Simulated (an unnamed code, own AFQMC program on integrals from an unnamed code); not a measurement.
# Al₃H (singlet): quantum Monte Carlo beside coupled cluster at scale of all distances = 2.353, cc-pVDZ

How near does AFQMC come to the top of the ladder for Al₃H (singlet)?

Method: cc-pVDZ, frozen cores; program: unnamed code, Gaussian basis, and an in-house AFQMC program on its integrals; all values are calculated.

To be run: PBE (unrestricted); r2SCAN (unrestricted); PBE0 (unrestricted); B3LYP (unrestricted); wB97M-V (unrestricted); B2PLYP (unrestricted); CCSD(T) on RHF; CCSDT(Q) on RHF; Phaseless AFQMC, CISD trial on RHF; Phaseless AFQMC, single-determinant trial on RHF; UHF; CCSD(T) on UHF; Phaseless AFQMC, CISD trial on UHF; Phaseless AFQMC, single-determinant trial on UHF.

1 further run of the same task is left out (it didn't finish).

### Step 1. The geometry

The geometry derives from a PBE0/def2-TZVP stationary point (not a proven minimum). All distances are scaled together.

4 atoms, charge 0, spin multiplicity 1.

Atoms are counted from 1 here; the program's logs count them from 0.

No contacts short enough for the rule that draws bonds.

### Step 2. PBE (unrestricted)

Input file in.yaml:

```yaml
crystal:
  periodic: [false, false, false]
  atoms:
    - {symbol: Al, position_ang: [0.000000, 0.000004, 3.436467]}
    - {symbol: Al, position_ang: [0.000000, 2.817686, -1.852687]}
    - {symbol: Al, position_ang: [0.000000, -2.817690, -1.852681]}
    - {symbol: H, position_ang: [0.000000, 0.000008, 7.198241]}
basis:
  gaussian: {orbitals: cc-pVDZ}
magnetization: {spin_polarized: true, initial_magnetization: 0}
hamiltonian: {xc: {name: PBE}}
output: {orbitals: {seedname: orbitals}}
```

Started as:

```
> dft run in.yaml --threads 1 --pin off --events-out ev --progress --plain --max-ram 1843MiB
```

The log of the run (excerpt; [...] marks lines left out):

```text
Functional definition: PBE
  name "PBE"
  cite "Perdew, Burke & Ernzerhof, Phys. Rev. Lett. 77, 3865 (1996) doi:10.1103/PhysRevLett.77.3865"
  parent pbe
[...]
590 factors; integrals over basis functions are off by at most 4.0e-4 eV
[...]
mean field -19787.65653823 eV, -727.1829652247 hartree, gradient 3.2e-6 eV, S^2 1.653714; 34 other end points of the search recorded, 0 dependent functions left out
reference -19787.65659307 eV, -727.1829672401 hartree; 20, 20 occupied and 39, 39 virtual orbitals, 590 factors
Total energy: -19787.65659307 eV, -727.1829672401 hartree
```

Run time: 84 s. Hardware: 1 thread of Arm Neoverse V1, shared host.

From the report: ⟨S²⟩ of the determinant 1.654 (pure singlet: 0.00). The determinant is far from a pure spin state, so its energy mixes those of several spin states (harmless only where they are near-degenerate, as at dissociation).

### Step 3. r2SCAN (unrestricted)

in.yaml: that of step 2 with these lines changed.

```diff
@@ -10,3 +10,2 @@
 magnetization: {spin_polarized: true, initial_magnetization: 0}
-hamiltonian: {xc: {name: PBE}}
-output: {orbitals: {seedname: orbitals}}
+hamiltonian: {xc: {name: r2SCAN}}
```

Launched as before.

The log of the run (excerpt; [...] marks lines left out):

```text
Functional definition: r2SCAN
  name "r2SCAN"
  cite "Furness, Kaplan, Ning, Perdew & Sun, J. Phys. Chem. Lett. 11, 8208 (2020) doi:10.1021/acs.jpclett.0c02405"
  cite "Furness, Kaplan, Ning, Perdew & Sun, J. Phys. Chem. Lett. 11, 9248 (2020) doi:10.1021/acs.jpclett.0c03077"
  parent r2scan
[...]
590 factors; integrals over basis functions are off by at most 4.0e-4 eV
[...]
mean field -19796.20123000 eV, -727.4969768552 hartree, gradient 7.6e-6 eV, S^2 1.771149; 28 other end points of the search recorded, 0 dependent functions left out
reference -19796.20125271 eV, -727.4969776899 hartree; 20, 20 occupied and 39, 39 virtual orbitals, 590 factors
Total energy: -19796.20125271 eV, -727.4969776899 hartree
```

It took 2.9 min on 1 thread of Arm Neoverse V1, shared host.

From the report: ⟨S²⟩ of the determinant 1.771 (pure singlet: 0.00). The determinant is far from a pure spin state, so its energy mixes those of several spin states (harmless only where they are near-degenerate, as at dissociation).

### Step 4. PBE0 (unrestricted)

in.yaml: that of step 3 with these lines changed.

```diff
@@ -10,2 +10,3 @@
 magnetization: {spin_polarized: true, initial_magnetization: 0}
-hamiltonian: {xc: {name: r2SCAN}}
+hamiltonian: {xc: {name: PBE0}}
+output: {orbitals: {seedname: orbitals}}
```

Launched as before.

The log of the run (excerpt; [...] marks lines left out):

```text
Functional definition: PBE0
  name "PBE0"
  cite "Adamo & Barone, J. Chem. Phys. 110, 6158 (1999) doi:10.1063/1.478522"
  cite "Perdew, Burke & Ernzerhof, Phys. Rev. Lett. 77, 3865 (1996) doi:10.1103/PhysRevLett.77.3865"
  parent pbe
[...]
590 factors; integrals over basis functions are off by at most 4.0e-4 eV
[...]
mean field -19789.43756896 eV, -727.2484168968 hartree, gradient 5.0e-6 eV, S^2 1.802940; 24 other end points of the search recorded, 0 dependent functions left out
reference -19789.43761127 eV, -727.2484184517 hartree; 20, 20 occupied and 39, 39 virtual orbitals, 590 factors
Total energy: -19789.43761127 eV, -727.2484184517 hartree
```

Wall time 83 s (1 thread of Arm Neoverse V1, shared host).

From the report: ⟨S²⟩ of the determinant 1.803 (pure singlet: 0.00). The determinant is far from a pure spin state, so its energy mixes those of several spin states (harmless only where they are near-degenerate, as at dissociation).

### Step 5. B3LYP (unrestricted)

in.yaml: that of step 4 with these lines changed.

```diff
@@ -10,3 +10,2 @@
 magnetization: {spin_polarized: true, initial_magnetization: 0}
-hamiltonian: {xc: {name: PBE0}}
-output: {orbitals: {seedname: orbitals}}
+hamiltonian: {xc: {name: B3LYP}}
```

Launched as before.

The log of the run (excerpt; [...] marks lines left out):

```text
Functional definition: B3LYP
  name "B3LYP"
  cite "Stephens, Devlin, Chabalowski & Frisch, J. Phys. Chem. 98, 11623 (1994) doi:10.1021/j100096a001"
  cite "Becke, Phys. Rev. A 38, 3098 (1988) doi:10.1103/PhysRevA.38.3098"
  cite "Lee, Yang & Parr, Phys. Rev. B 37, 785 (1988) doi:10.1103/PhysRevB.37.785"
  cite "Vosko, Wilk & Nusair, Can. J. Phys. 58, 1200 (1980) doi:10.1139/p80-159"
[...]
590 factors; integrals over basis functions are off by at most 4.0e-4 eV
[...]
mean field -19800.77020166 eV, -727.6648834670 hartree, gradient 5.2e-6 eV, S^2 1.668228; 29 other end points of the search recorded, 0 dependent functions left out
reference -19800.77053478 eV, -727.6648957089 hartree; 20, 20 occupied and 39, 39 virtual orbitals, 590 factors
Total energy: -19800.77053478 eV, -727.6648957089 hartree
```

It took 99 s on 1 thread of Arm Neoverse V1, shared host.

From the report: ⟨S²⟩ of the determinant 1.668 (pure singlet: 0.00). The determinant is far from a pure spin state, so its energy mixes those of several spin states (harmless only where they are near-degenerate, as at dissociation).

### Step 6. wB97M-V (unrestricted)

in.yaml: that of step 5 with these lines changed.

```diff
@@ -10,2 +10,3 @@
 magnetization: {spin_polarized: true, initial_magnetization: 0}
-hamiltonian: {xc: {name: B3LYP}}
+hamiltonian: {xc: {name: wB97M-V}}
+output: {orbitals: {seedname: orbitals}}
```

Same command.

The log of the run (excerpt; [...] marks lines left out):

```text
Functional definition: wB97M-V
  name "wB97M-V"
  cite "Mardirossian & Head-Gordon, J. Chem. Phys. 144, 214110 (2016) doi:10.1063/1.4952647"
  cite "Becke, J. Chem. Phys. 107, 8554 (1997) doi:10.1063/1.475007"
  cite "Vydrov & Van Voorhis, J. Chem. Phys. 133, 244103 (2010) doi:10.1063/1.3521275"
  # Of w^i u^j: cxij and so on, Table III.
[...]
  gx(w, u) = 1 - cx + cx01*u + cx10*w
  gss(w, u) = css00 + css04*u^4 + css10*w + css20*w^2 + css43*w^4*u^3
  gos(w, u) = cos00 + cos10*w + (cos20 + cos21*u)*w^2 + (cos60 + cos61*u)*w^6
[...]
      + integral(e_c_pw_mod_opposite_spin*gos(b97_w_opposite, b97_u_opposite)) + vv10(b, c)
590 factors; integrals over basis functions are off by at most 4.0e-4 eV
218 factors; integrals over basis functions are off by at most 7.1e-5 eV
[...]
mean field -19797.37606709 eV, -727.5401513219 hartree, gradient 3.3e-6 eV, S^2 1.762971; 15 other end points of the search recorded, 0 dependent functions left out
reference -19797.37612343 eV, -727.5401533925 hartree; 20, 20 occupied and 39, 39 virtual orbitals, 590 factors
Total energy: -19797.37612343 eV, -727.5401533925 hartree
```

Wall time 3.5 min (1 thread of Arm Neoverse V1, shared host); peak memory 0.3 GiB.

From the report: ⟨S²⟩ of the determinant 1.763 (pure singlet: 0.00). The determinant is far from a pure spin state, so its energy mixes those of several spin states (harmless only where they are near-degenerate, as at dissociation).

### Step 7. B2PLYP (unrestricted)

in.yaml: that of step 6 with these lines changed.

```diff
@@ -10,3 +10,3 @@
 magnetization: {spin_polarized: true, initial_magnetization: 0}
-hamiltonian: {xc: {name: wB97M-V}}
-output: {orbitals: {seedname: orbitals}}
+hamiltonian: {xc: {name: B2PLYP}}
+correlation: {electrons: outside_noble_gas}
```

Same command.

The log of the run (excerpt; [...] marks lines left out):

```text
Functional definition: B2PLYP
  name "B2PLYP"
  cite "Grimme, J. Chem. Phys. 124, 034108 (2006) doi:10.1063/1.2148954"
  cite "Becke, Phys. Rev. A 38, 3098 (1988) doi:10.1103/PhysRevA.38.3098"
  cite "Lee, Yang & Parr, Phys. Rev. B 37, 785 (1988) doi:10.1103/PhysRevB.37.785"
[...]
590 factors; integrals over basis functions are off by at most 4.0e-4 eV
[...]
mean field -19788.26777036 eV, -727.2054275911 hartree, gradient 7.2e-9 eV, S^2 1.871810; 23 other end points of the search recorded, 0 dependent functions left out
15 core orbitals not correlated: weight in the atoms' cores, before any rotation towards them, 1.000 or more for the frozen orbitals, at most 0.000 for the correlated occupied ones
reference -19788.26798213 eV, -727.2054353736 hartree; 5, 5 occupied and 39, 39 virtual orbitals, 590 factors
second order -3.47435055 eV of doubles, -0.00000000 eV of singles
Total energy: -19789.20605678 eV, -727.2399089811 hartree
```

Run time: 2.4 min. Hardware: 1 thread of Arm Neoverse V1, shared host.

From the report: ⟨S²⟩ of the determinant 1.872 (pure singlet: 0.00). The determinant is far from a pure spin state, so its energy mixes those of several spin states (harmless only where they are near-degenerate, as at dissociation).

### Step 8. CCSD(T) on RHF

in.yaml: that of step 7 with these lines changed.

```diff
@@ -9,4 +9,3 @@
   gaussian: {orbitals: cc-pVDZ}
-magnetization: {spin_polarized: true, initial_magnetization: 0}
-hamiltonian: {xc: {name: B2PLYP}}
-correlation: {electrons: outside_noble_gas}
+magnetization: {spin_polarized: false}
+correlation: {method: ccsd_t, electrons: outside_noble_gas, hamiltonian_folder: ham}
```

Same command.

The log of the run (excerpt; [...] marks lines left out):

```text
Functional definition: HF
  name "HF"
  cite "Fock, Z. Phys. 61, 126 (1930) doi:10.1007/BF01340294"
  parent pbe
[...]
590 factors; integrals over basis functions are off by at most 4.0e-4 eV
[...]
mean field -19755.29712545 eV, -725.9937787389 hartree, gradient 6.8e-6 eV, S^2 0.000000; 21 other end points of the search recorded, 0 dependent functions left out; unrestricted orbitals would lower it
[...]
determinant -19755.29712545 eV, -725.9937787389 hartree, with singles and doubles -19762.21011661 eV, -726.2478264782 hartree
determinant -19754.64429826 eV, -725.9697877824 hartree, with singles and doubles -19761.35150028 eV, -726.2162729100 hartree
determinant -19754.50328371 eV, -725.9646055930 hartree, with singles and doubles -19761.31837471 eV, -726.2150555680 hartree
determinant -19754.32587084 eV, -725.9580857904 hartree, with singles and doubles -19761.16904151 eV, -726.2095676742 hartree
determinant -19754.13877605 eV, -725.9512101838 hartree, with singles and doubles -19761.18298595 eV, -726.2100801227 hartree
determinant -19753.63788593 eV, -725.9328028113 hartree, with singles and doubles -19760.93510298 eV, -726.2009705916 hartree
unrestricted determinant -19758.81182599 eV, -726.1229416016 hartree, S^2 2.0002
15 core orbitals not correlated: weight in the atoms' cores, before any rotation towards them, 1.000 or more for the frozen orbitals, at most 0.000 for the correlated occupied ones
reference -19755.29712545 eV, -725.9937787389 hartree; 5, 5 occupied and 39, 39 virtual orbitals, 590 factors
second order -4.32429358 eV of doubles, -0.00000000 eV of singles
cycle   1  -6.92034991 eV  change   -7.4e-3 eV  update   1.3e-2
[...]
cycle  22  -6.93147743 eV  change    6.3e-7 eV  update   7.3e-6
perturbative correction -0.70448268 eV, -0.0258892608 hartree
Total energy: -19762.93308555 eV, -726.2743950969 hartree
```

Run time: 41 s. Hardware: 1 thread of Arm Neoverse V1, shared host.

From the report: correlation -7.6360 eV; T1 0.110; largest double amplitude 0.36.

This run also writes the integrals to the folder ham.

### Step 9. CCSDT(Q) on RHF

in.yaml: that of step 8 with these lines changed.

```diff
@@ -10,2 +10,2 @@
 magnetization: {spin_polarized: false}
-correlation: {method: ccsd_t, electrons: outside_noble_gas, hamiltonian_folder: ham}
+correlation: {method: ccsdt_q, electrons: outside_noble_gas}
```

Launched as before.

The log of the run (excerpt; [...] marks lines left out):

```text
Functional definition: HF
  name "HF"
  cite "Fock, Z. Phys. 61, 126 (1930) doi:10.1007/BF01340294"
  parent pbe
[...]
1054 factors; integrals over basis functions are off by at most 1.4e-7 eV
[...]
mean field -19755.29704928 eV, -725.9937759398 hartree, gradient 6.7e-6 eV, S^2 0.000000; 21 other end points of the search recorded, 0 dependent functions left out; unrestricted orbitals would lower it
[...]
determinant -19755.29704928 eV, -725.9937759398 hartree, with singles and doubles -19762.21007265 eV, -726.2478248629 hartree
determinant -19754.64423142 eV, -725.9697853258 hartree, with singles and doubles -19761.35152032 eV, -726.2162736467 hartree
determinant -19754.50320710 eV, -725.9646027777 hartree, with singles and doubles -19761.31839264 eV, -726.2150562267 hartree
determinant -19754.32578101 eV, -725.9580824893 hartree, with singles and doubles -19761.16908144 eV, -726.2095691416 hartree
determinant -19754.13869890 eV, -725.9512073485 hartree, with singles and doubles -19761.18300819 eV, -726.2100809400 hartree
determinant -19753.63776460 eV, -725.9327983524 hartree, with singles and doubles -19760.93510944 eV, -726.2009708290 hartree
unrestricted determinant -19758.81188498 eV, -726.1229437691 hartree, S^2 2.0002
15 core orbitals not correlated: weight in the atoms' cores, before any rotation towards them, 1.000 or more for the frozen orbitals, at most 0.000 for the correlated occupied ones
reference -19755.29704928 eV, -725.9937759398 hartree; 5, 5 occupied and 39, 39 virtual orbitals, 1054 factors
second order -4.32448698 eV of doubles, -0.00000000 eV of singles
cycle   1  -5.45991962 eV  change    -1.1e0 eV  update   2.6e-1
[...]
cycle   6  -7.56283638 eV  change    4.4e-7 eV  update   1.1e-6
perturbative correction -0.06882913 eV, -0.0025294237 hartree
Total energy: -19762.92871479 eV, -726.2742344742 hartree
```

It took 1.8 min on 1 thread of Arm Neoverse V1, shared host; peak memory 0.34 GiB.

From the report: correlation -7.6317 eV; T1 0.128; largest double amplitude 0.46.

### Step 10. Phaseless AFQMC, CISD trial on RHF

It reads the integrals that the CCSD(T) run on this determinant wrote.

Started as:

```
> afqmc ham --method phaseless --trial cisd --walkers 60 --populations 1 --least-time 40 --time-step 0.005 --steps-per-block 50 --equilibration-blocks 40 --max-blocks 300 --target-error 0.00076 --factor-cut 1e-05 --seed 523 --release-times 0.24,0.51,0.99,1.62,2.4 --release-step 0.03 --release-every 4 --taylor-order 6
```

The log of the run:

```text
orbitals 44  electrons 5 5  factors 259 of 590
reference energy -725.99377874 Eh
CCSD correlation -0.25472684 Eh in 28 cycles, weight of the determinant in the CISD state 0.4659
energy of the start -726.248505 Eh
 block  time / (1/Eh)  mean weight  energy / Eh
     1     0.250  1.0000  -726.240035
     2     0.500  1.0004  -726.236201
     3     0.750  1.0002  -726.234535
     4     1.000  0.9988  -726.235171
     5     1.250  0.9994  -726.234625
     6     1.500  1.0006  -726.235794
     7     1.750  1.0010  -726.236149
     8     2.000  1.0002  -726.234980
     9     2.250  0.9994  -726.235947
    10     2.500  1.0000  -726.236266
    17     4.250  0.9994  -726.245822
    25     6.250  1.0000  -726.247810
    33     8.250  0.9978  -726.260708
    41    10.250  1.0009  -726.252112
    49    12.250  1.0003  -726.271643
    57    14.250  1.0002  -726.266014
    65    16.250  1.0005  -726.232860
    73    18.250  1.0021  -726.240122
    81    20.250  1.0014  -726.253223
    89    22.250  1.0012  -726.244171
    97    24.250  0.9994  -726.241158
   105    26.250  1.0018  -726.258029
   113    28.250  1.0011  -726.248572
   121    30.250  0.9993  -726.241179
   129    32.250  0.9968  -726.249494
   137    34.250  1.0005  -726.243406
   145    36.250  1.0007  -726.259936
   153    38.250  1.0015  -726.255335
   161    40.250  0.9986  -726.217505
   169    42.250  0.9959  -726.276035
   177    44.250  1.0022  -726.253164
   185    46.250  0.9998  -726.240825
   193    48.250  1.0006  -726.274671
   201    50.250  1.0007  -726.233404
   209    52.250  0.9997  -726.250367
   217    54.250  0.9977  -726.225478
   225    56.250  1.0028  -726.259819
   233    58.250  1.0029  -726.240779
   241    60.250  1.0010  -726.253883
   249    62.250  1.0009  -726.237482
   257    64.250  1.0009  -726.251608
   265    66.250  0.9998  -726.249523
   273    68.250  0.9993  -726.248230
   281    70.250  1.0007  -726.233290
   289    72.250  0.9995  -726.251465
   297    74.250  0.9990  -726.246392
   305    76.250  0.9991  -726.235238
   313    78.250  0.9919  -726.332954
   321    80.250  0.9999  -726.247657
   329    82.250  1.0011  -726.247327
   337    84.250  1.0009  -726.259886
blocks merged  error / Eh  count
     1  0.000727  300
     2  0.000907  150
     4  0.001111  75
     8  0.001214  37
    16  0.001235  18
    32  0.001565  9
released: time / (1/Eh)  energy / Eh  error  mean overlap
  0.24  -726.251301  0.001830  0.9983
  0.51  -726.252392  0.001831  0.9993
  0.99  -726.254745  0.001820  0.9887
  1.62  -726.255642  0.003469  1.0034
  2.40  -726.255275  0.003611  1.0196
energy -726.249873 +/- 0.001235 Eh
```

Energy -19762.2658 ± 0.0336 eV. Caveats: constraint bias not in the error; error above the target.

### Step 11. Phaseless AFQMC, single-determinant trial on RHF

It reads the integrals that the CCSD(T) run on this determinant wrote.

Started as:

```
> afqmc ham --method phaseless --trial hf --walkers 120 --populations 1 --least-time 40 --time-step 0.005 --steps-per-block 20 --equilibration-blocks 160 --max-blocks 600 --target-error 0.00228 --factor-cut 1e-05 --seed 4402 --taylor-order 6
```

The log of the run:

```text
orbitals 44  electrons 5 5  factors 259 of 590
reference energy -725.99377874 Eh
CCSD correlation -0.25472684 Eh in 28 cycles, weight of the determinant in the CISD state 0.4659
energy of the start -725.993779 Eh
 block  time / (1/Eh)  mean weight  energy / Eh
     1     0.100  1.0002  -726.009194
     2     0.200  0.9997  -726.024491
     3     0.300  1.0015  -726.036887
     4     0.400  1.0007  -726.049002
     5     0.500  1.0000  -726.058354
     6     0.600  1.0005  -726.066941
     7     0.700  1.0004  -726.073898
     8     0.800  1.0007  -726.082868
     9     0.900  1.0006  -726.089826
    10     1.000  1.0005  -726.098060
    20     2.000  0.9994  -726.127320
    39     3.900  1.0014  -726.234042
    58     5.800  1.0012  -726.212303
    77     7.700  0.9997  -726.230968
    96     9.600  0.9999  -726.238848
   115    11.500  1.0004  -726.219628
   134    13.400  0.9982  -726.203526
   153    15.300  1.0010  -726.201769
   172    17.200  1.0016  -726.279942
   191    19.100  1.0003  -726.234234
   210    21.000  1.0002  -726.242551
   229    22.900  1.0017  -726.225851
   248    24.800  1.0006  -726.204835
   267    26.700  1.0030  -726.479614
   286    28.600  1.0007  -726.244647
   305    30.500  0.9993  -726.212558
   324    32.400  1.0013  -726.263609
   343    34.300  0.9988  -726.190794
   362    36.200  0.9979  -726.213866
   381    38.100  1.0008  -726.237005
   400    40.000  0.9997  -726.181707
   419    41.900  0.9988  -726.239332
   438    43.800  1.0002  -726.225234
   457    45.700  1.0003  -726.195037
   476    47.600  1.0005  -726.228848
   495    49.500  1.0006  -726.244238
   514    51.400  0.9995  -726.250492
   533    53.300  0.9996  -726.250799
   552    55.200  0.9994  -726.205829
   571    57.100  1.0007  -726.216587
   590    59.000  0.9971  -726.233063
   609    60.900  1.0000  -726.178564
   628    62.800  1.0017  -726.209042
   647    64.700  0.9993  -726.229871
   666    66.600  1.0002  -726.187419
   685    68.500  0.9989  -726.276940
   704    70.400  0.9990  -726.307209
   723    72.300  0.9965  -726.190462
   742    74.200  1.0006  -726.214700
blocks merged  error / Eh  count
     1  0.001446  600
     2  0.001872  300
     4  0.002438  150
     8  0.003247  75
    16  0.004215  37
    32  0.004963  18
    64  0.005312  9
energy -726.230020 +/- 0.004963 Eh
```

Energy -19761.7256 ± 0.1350 eV. Caveats: constraint bias not in the error; error above the target.

### Step 12. UHF

in.yaml: that of step 9 with these lines changed.

```diff
@@ -9,3 +9,4 @@
   gaussian: {orbitals: cc-pVDZ}
-magnetization: {spin_polarized: false}
-correlation: {method: ccsdt_q, electrons: outside_noble_gas}
+magnetization: {spin_polarized: true, initial_magnetization: 0}
+hamiltonian: {xc: hf}
+output: {orbitals: {seedname: orbitals}}
```

Started as:

```
> dft run in.yaml --threads 1 --pin off --events-out ev --progress --plain --max-ram 1843MiB
```

The log of the run (excerpt; [...] marks lines left out):

```text
Functional definition: HF
  name "HF"
  cite "Fock, Z. Phys. 61, 126 (1930) doi:10.1007/BF01340294"
  parent pbe
[...]
590 factors; integrals over basis functions are off by at most 4.0e-4 eV
[...]
mean field -19758.81182602 eV, -726.1229416025 hartree, gradient 1.8e-6 eV, S^2 2.000216; 20 other end points of the search recorded, 0 dependent functions left out
reference -19758.81182602 eV, -726.1229416025 hartree; 20, 20 occupied and 39, 39 virtual orbitals, 590 factors
Total energy: -19758.81182602 eV, -726.1229416025 hartree
```

Wall time 28 s (1 thread of Arm Neoverse V1, shared host).

From the report: ⟨S²⟩ of the determinant 2.000 (pure singlet: 0.00). The determinant is far from a pure spin state, so its energy mixes those of several spin states (harmless only where they are near-degenerate, as at dissociation).

(Part 1 of 2 ends here.)
